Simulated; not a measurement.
**C₄H₁₂Si: inputs that go wrong**

Aim: try 4 inputs for C₄H₁₂Si as typed, read how each ends, and find what has to change.

The runs use an electronic-structure code, Gaussian basis; the settings change from run to run.

## Step 1: The geometry

The structure was relaxed beforehand with PBE0-D4 in a triple-zeta def2 set.

SMILES `CC(C)(C)[SiH3]`, 17 atoms, charge 0, spin multiplicity 1.

Atoms are counted from 1 here; the program's logs count them from 0.

Bond lengths: C1–C2 1.528 Å, C1–H6 1.094 Å, C1–H7 1.097 Å, C1–H8 1.094 Å, C2–C3 1.528 Å, C2–C4 1.528 Å, C2–Si5 1.892 Å, C3–H9 1.094 Å, C3–H10 1.094 Å, C3–H11 1.097 Å, C4–H12 1.094 Å, C4–H13 1.094 Å, C4–H14 1.097 Å, Si5–H15 1.490 Å, Si5–H16 1.490 Å, Si5–H17 1.490 Å. Angles: C2–C1–H6 111.8°, C2–C1–H7 110.1°, C2–C1–H8 111.8°, H6–C1–H7 107.5°, H6–C1–H8 107.9°, H7–C1–H8 107.5°, C1–C2–C3 109.8°, C1–C2–C4 109.8°, C1–C2–Si5 109.2°, C3–C2–C4 109.8°, C3–C2–Si5 109.2°, C4–C2–Si5 109.2°, C2–C3–H9 111.8°, C2–C3–H10 111.8°, C2–C3–H11 110.1°, H9–C3–H10 107.9°, H9–C3–H11 107.5°, H10–C3–H11 107.5° and more.

## Step 2: Input 1

Contents of in.yaml:

```yaml
crystal:
  periodic: [false, false, false]
  atoms:
    - {symbol: C, position_ang: [-0.875147, 0.456654, -1.449216]}
    - {symbol: C, position_ang: [0.055455, -0.033792, -0.099498]}
    - {symbol: C, position_ang: [1.595899, 0.709205, -0.157886]}
    - {symbol: C, position_ang: [0.233457, -1.735740, -0.106870]}
    - {symbol: Si, position_ang: [-0.934278, 0.554943, 1.679496]}
    - {symbol: H, position_ang: [-1.022553, 1.672146, -1.482477]}
    - {symbol: H, position_ang: [-0.317094, 0.123476, -2.491310]}
    - {symbol: H, position_ang: [-1.986948, -0.057295, -1.445997]}
    - {symbol: H, position_ang: [2.295893, 0.380016, 0.791803]}
    - {symbol: H, position_ang: [1.511831, 1.931168, -0.157680]}
    - {symbol: H, position_ang: [2.185796, 0.379581, -1.183439]}
    - {symbol: H, position_ang: [-0.849646, -2.306515, -0.069956]}
    - {symbol: H, position_ang: [0.897976, -2.127692, 0.844477]}
    - {symbol: H, position_ang: [0.806530, -2.096537, -1.131469]}
    - {symbol: H, position_ang: [-1.123834, 2.212247, 1.719336]}
    - {symbol: H, position_ang: [-2.442748, -0.152718, 1.768454]}
    - {symbol: H, position_ang: [-0.051869, 0.090629, 3.017371]}
basis:
  gaussian: {orbitals: aug-cc-pVDZ}
total_charge: -1
magnetization: {spin_polarized: true, initial_magnetization: 1}
hamiltonian: {xc: {name: wB97M-V}}
accuracy: high
```

Run with:

```sh
dft run in.yaml --threads 4 --pin off --events-out ev --progress --plain --max-ram 11315MiB
```

Output:

```text
Functional definition: wB97M-V
  name "wB97M-V"
  cite "Mardirossian & Head-Gordon, J. Chem. Phys. 144, 214110 (2016) doi:10.1063/1.4952647"
  cite "Becke, J. Chem. Phys. 107, 8554 (1997) doi:10.1063/1.475007"
  cite "Vydrov & Van Voorhis, J. Chem. Phys. 133, 244103 (2010) doi:10.1063/1.3521275"
  # Of w^i u^j: cxij and so on, Table III.
  parameter omega = 0.3/bohr
  parameter cx = 0.15
  parameter cx01 = 1.007
  parameter cx10 = 0.259
  parameter css00 = 0.443
  parameter css04 = -1.437
  parameter css10 = -4.535
  parameter css20 = -3.390
  parameter css43 = 4.278
  parameter cos00 = 1.000
  parameter cos10 = 1.358
  parameter cos20 = 2.924
  parameter cos21 = -8.812
  parameter cos60 = -1.390
  parameter cos61 = 9.142
  parameter b = 6.0
  parameter c = 0.01
  gx(w, u) = 1 - cx + cx01*u + cx10*w
  gss(w, u) = css00 + css04*u^4 + css10*w + css20*w^2 + css43*w^4*u^3
  gos(w, u) = cos00 + cos10*w + (cos20 + cos21*u)*w^2 + (cos60 + cos61*u)*w^6
  exchange = spin_sum(e_x_unif_sr(omega)*gx(b97_w, b97_u_x)) + cx*exact_x_sr(omega) + exact_x_lr(omega)
  correlation = spin_sum(e_c_pw_mod_same_spin*gss(b97_w, b97_u_same))
      + integral(e_c_pw_mod_opposite_spin*gos(b97_w_opposite, b97_u_opposite)) + vv10(b, c)
4590 factors; integrals over basis functions are off by at most 3.5e-9 eV
908 factors; integrals over basis functions are off by at most 2.1e-9 eV
mean field evaluation 1: about -12210.9890 eV, gradient 1.9e1 eV
mean field evaluation 2: about -12212.3076 eV, gradient 1.5e1 eV
mean field evaluation 4: about -12213.5806 eV, gradient 6.5e-1 eV
mean field evaluation 8: about -12213.6780 eV, gradient 2.1e-1 eV
mean field evaluation 16: about -12213.6812 eV, gradient 1.2e-2 eV
mean field evaluation 32: about -12213.6812 eV, gradient 5.8e-5 eV
Error: SIGTERM received: run cancelled behind 49 evaluations of the mean field
```

Run time: 8.5 min. Hardware: 4 threads of Arm Neoverse V1, shared host.

What is wrong: The run was stopped at its time limit, after 49 evaluations of the mean field. It gives no final result. The size of the job: 17 atoms, 227 basis functions. What to do: restart with a longer limit. The input also asks for charge -1 and multiplicity 2, not those of the species named; set them back first. Its coordinates are also moved off the relaxed structure.

## Step 3: Input 2

Contents of in.yaml:

```yaml
crystal:
  periodic: [false, false, false]
  atoms:
    - {symbol: C, position_ang: [-0.742022, 0.528243, -1.266911]}
    - {symbol: C, position_ang: [-0.004682, 0.073947, -0.093528]}
    - {symbol: C, position_ang: [1.380141, 0.591959, -0.132754]}
    - {symbol: C, position_ang: [0.198404, -1.535793, -0.112322]}
    - {symbol: Si, position_ang: [-0.750596, 0.565813, 1.574751]}
    - {symbol: H, position_ang: [-0.848251, 1.383433, -1.120027]}
    - {symbol: H, position_ang: [-0.266098, 0.061651, -2.227992]}
    - {symbol: H, position_ang: [-1.781827, -0.094365, -1.416895]}
    - {symbol: H, position_ang: [1.973629, 0.298416, 0.574012]}
    - {symbol: H, position_ang: [1.334992, 1.726002, -0.218720]}
    - {symbol: H, position_ang: [1.973741, 0.177012, -1.007457]}
    - {symbol: H, position_ang: [-0.767942, -1.941995, -0.112130]}
    - {symbol: H, position_ang: [0.767394, -1.954891, 0.794311]}
    - {symbol: H, position_ang: [0.626563, -1.901026, -1.066178]}
    - {symbol: H, position_ang: [-0.924314, 1.933700, 1.495256]}
    - {symbol: H, position_ang: [-2.253706, -0.175251, 1.342277]}
    - {symbol: H, position_ang: [-0.231488, 0.146639, 2.814201]}
basis:
  gaussian: {orbitals: cc-pVTZ-rifit, point_charges: [{charge: 1.00, position_ang: [6.838, -0.075, 0.666]}]}
hamiltonian: {xc: {name: r2SCANh}, dispersion: d4}
output: {forces: true}
```

Same command.

Output, cut to the lines that bear on the results:

```text
Functional definition: r2SCANh
  name "r2SCANh"
  cite "Bursch, Neugebauer, Ehlert & Grimme, J. Chem. Phys. 156, 134105 (2022) doi:10.1063/5.0086040"
  cite "Furness, Kaplan, Ning, Perdew & Sun, J. Phys. Chem. Lett. 11, 8208 (2020) doi:10.1021/acs.jpclett.0c02405"
  cite "Furness, Kaplan, Ning, Perdew & Sun, J. Phys. Chem. Lett. 11, 9248 (2020) doi:10.1021/acs.jpclett.0c03077"
  parent r2scan
[...]
2071 factors; their error is unknown
[...]
mean field -12067.43752899 eV, -443.4701495874 hartree, gradient 5.6e-5 eV, S^2 0.000000; 0 other end points of the search recorded, 0 dependent functions left out
[...]
reference -12067.43753295 eV, -443.4701497331 hartree; 25, 25 occupied and 781, 781 virtual orbitals, 2071 factors
Total energy: -12067.54360356 eV, -443.4740477559 hartree
Atom 0 at    -0.742022     0.528243    -1.266911 Å, force    -1.189516   -16.510663    -4.344724 eV/Å
[...]
Atom 7 at    -1.781827    -0.094365    -1.416895 Å, force     2.218551     2.112371     1.130487 eV/Å
Atom 8 at     1.973629     0.298416     0.574012 Å, force     2.780025    -1.267504     4.856005 eV/Å
Atom 9 at     1.334992     1.726002    -0.218720 Å, force     0.592870    -1.523040     0.156426 eV/Å
Atom 10 at     1.973741     0.177012    -1.007457 Å, force    -1.184801     0.810596     0.349181 eV/Å
Atom 11 at    -0.767942    -1.941995    -0.112130 Å, force    -1.182127    -0.687895     0.337179 eV/Å
Atom 12 at     0.767394    -1.954891     0.794311 Å, force    -0.826911     0.894188    -1.651412 eV/Å
Atom 13 at     0.626563    -1.901026    -1.066178 Å, force     0.202220     0.651280     0.729119 eV/Å
Atom 14 at    -0.924314     1.933700     1.495256 Å, force    -0.225378     2.125344     0.214969 eV/Å
Atom 15 at    -2.253706    -0.175251     1.342277 Å, force     2.182928     1.273915     0.778143 eV/Å
Atom 16 at    -0.231488     0.146639     2.814201 Å, force     0.885265    -0.462946     0.985658 eV/Å
Dipole moment:    -0.014901    -0.029821    -0.060183 e Å
```

Run time: 42 s. Hardware: 4 threads of Arm Neoverse V1, shared host; peak memory 4 GiB.

**Diagnosis.** The run converged, but a converged run isn't a right one. The set cc-pVTZ-rifit is made for fitting, not for orbitals. Its coordinates are also moved off the relaxed structure (shortest distance 0.87 Å, against 1.09 Å), and have to be restored too. Its energy is that of an unsuitable basis. Cure: name an orbital basis such as cc-pVTZ, and keep the fitting set for the fitting key, and remove the point charge.

## Step 4: Input 3

Contents of in.yaml:

```yaml
crystal:
  periodic: [false, false, false]
  atoms:
    - {symbol: C, position_ang: [-0.781381, 0.407727, -1.293943]}
    - {symbol: C, position_ang: [0.049513, -0.030171, -0.088838]}
    - {symbol: C, position_ang: [1.424910, 0.633218, -0.140970]}
    - {symbol: C, position_ang: [0.208444, -1.549768, -0.095419]}
    - {symbol: Si, position_ang: [-0.834177, 0.495485, 1.499550]}
    - {symbol: H, position_ang: [-0.912994, 1.492987, -1.323640]}
    - {symbol: H, position_ang: [-0.283120, 0.110246, -2.224384]}
    - {symbol: H, position_ang: [-1.774061, -0.051156, -1.291069]}
    - {symbol: H, position_ang: [2.049905, 0.339300, 0.706967]}
    - {symbol: H, position_ang: [1.349849, 1.724258, -0.140785]}
    - {symbol: H, position_ang: [1.951603, 0.338911, -1.056642]}
    - {symbol: H, position_ang: [-0.758613, -2.059388, -0.062461]}
    - {symbol: H, position_ang: [0.801764, -1.899725, 0.753997]}
    - {symbol: H, position_ang: [0.720116, -1.871908, -1.010240]}
    - {symbol: H, position_ang: [-1.003424, 1.975220, 1.535121]}
    - {symbol: H, position_ang: [-2.181025, -0.136356, 1.578977]}
    - {symbol: H, position_ang: [-0.046311, 0.080919, 2.694082]}
basis:
  gaussian: {orbitals: cc-pVTZ-DK, fitting: {mean_field: def2-universal-jkfit}}
hamiltonian: {xc: {name: HF}}
correlation: {active_space: {window: {electrons: 3, orbitals: 2}}}
```

The command is unchanged.

Output:

```text
Functional definition: HF
  name "HF"
  cite "Fock, Z. Phys. 61, 126 (1930) doi:10.1007/BF01340294"
  parent pbe
  exchange = exact_x
  correlation = 0
644 factors; integrals over basis functions are off by at most 1.1e0 eV
mean field evaluation 1: about -12189.4375 eV, gradient 3.8e1 eV
mean field evaluation 2: about -12193.0617 eV, gradient 1.6e1 eV
mean field evaluation 4: about -12193.8243 eV, gradient 9.8e-1 eV
mean field -12193.82716640 eV, -448.1148830921 hartree, gradient 2.5e-6 eV, S^2 0.000000; 0 other end points of the search recorded, 0 dependent functions left out
reference -12193.82716640 eV, -448.1148830921 hartree; 25, 25 occupied and 297, 297 virtual orbitals, 644 factors
Error: 3 electrons in 2 orbitals form no window around the highest filled level of the reference
```

Run time: 2.1 s. Hardware: 4 threads of Arm Neoverse V1, shared host; peak memory 0.53 GiB.

**Diagnosis.** The run stopped with an error. The active space doesn't fit the electrons. Fix: choose a window whose electrons and orbitals fit the reference.

## Step 5: Input 4

Contents of in.yaml:

```yaml
crystal:
  periodic: [false, false, false]
  atoms:
    - {symbol: C, position_ang: [-0.781381, 0.407727, -1.293943]}
    - {symbol: C, position_ang: [0.049513, -0.030171, -0.088838]}
    - {symbol: C, position_ang: [1.424910, 0.633218, -0.140970]}
    - {symbol: C, position_ang: [0.208444, -1.549768, -0.095419]}
    - {symbol: Si, position_ang: [-0.834177, 0.495485, 1.499550]}
    - {symbol: H, position_ang: [-0.912994, 1.492987, -1.323640]}
    - {symbol: H, position_ang: [-0.283120, 0.110246, -2.224384]}
    - {symbol: H, position_ang: [-1.774061, -0.051156, -1.291069]}
    - {symbol: H, position_ang: [2.049905, 0.339300, 0.706967]}
    - {symbol: H, position_ang: [1.349849, 1.724258, -0.140785]}
    - {symbol: D, position_ang: [1.951603, 0.338911, -1.056642]}
    - {symbol: H, position_ang: [-0.758613, -2.059388, -0.062461]}
    - {symbol: H, position_ang: [0.801764, -1.899725, 0.753997]}
    - {symbol: H, position_ang: [0.720116, -1.871908, -1.010240]}
    - {symbol: H, position_ang: [-1.003424, 1.975220, 1.535121]}
    - {symbol: H, position_ang: [-2.181025, -0.136356, 1.578977]}
    - {symbol: H, position_ang: [-0.046311, 0.080919, 2.694082]}
basis:
  gaussian: {orbitals: def2-mTZVP, final_grid: {core_spheres: 20, valence_spheres: 16, degree: 47}, point_charges: [{charge: 0.50, position_ang: [4.693, -0.880, 0.997]}]}
hamiltonian: {xc: {name: PBE}}
correlation: {method: rpa}
```

Launched as before.

Output:

```text
Error: YAML parse error: error: line 14 column 16: `D` is not an element symbol (H … Og, case-exact)
  --> <input>:14:16
   |
12 |     - {symbol: H, position_ang: [2.049905, 0.339300, 0.706967]}
13 |     - {symbol: H, position_ang: [1.349849, 1.724258, -0.140785]}
14 |     - {symbol: D, position_ang: [1.951603, 0.338911, -1.056642]}
   |                ^ `D` is not an element symbol (H … Og, case-exact)
15 |     - {symbol: H, position_ang: [-0.758613, -2.059388, -0.062461]}
16 |     - {symbol: H, position_ang: [0.801764, -1.899725, 0.753997]}
   |
```

Wall time 0.05 s (4 threads of Arm Neoverse V1, shared host).

Diagnosis: Refused before any calculation. An element symbol is wrong. Cure: correct the symbol, and remove the point charge.

## Step 6: How the tries ended

```
input                  level                ended                                                        cause     time
    1    wB97M-V/aug-cc-pVDZ              timeout                                               the time limit  8.5 min
    2  r2SCANh/cc-pVTZ-rifit            converged  the set cc-pVTZ-rifit is made for fitting, not for orbitals     42 s
    3          HF/cc-pVTZ-DK  stopped by an error                   the active space doesn't fit the electrons    2.1 s
    4         RPA/def2-mTZVP              refused                                   an element symbol is wrong   0.05 s
```

In words: 1 timeout, 1 converged, 1 stopped by an error, 1 refused. A refusal costs next to no computing time. The dangerous case is the input that converges on a wrong geometry, charge, spin, basis or grid: often only a look at the input shows it.
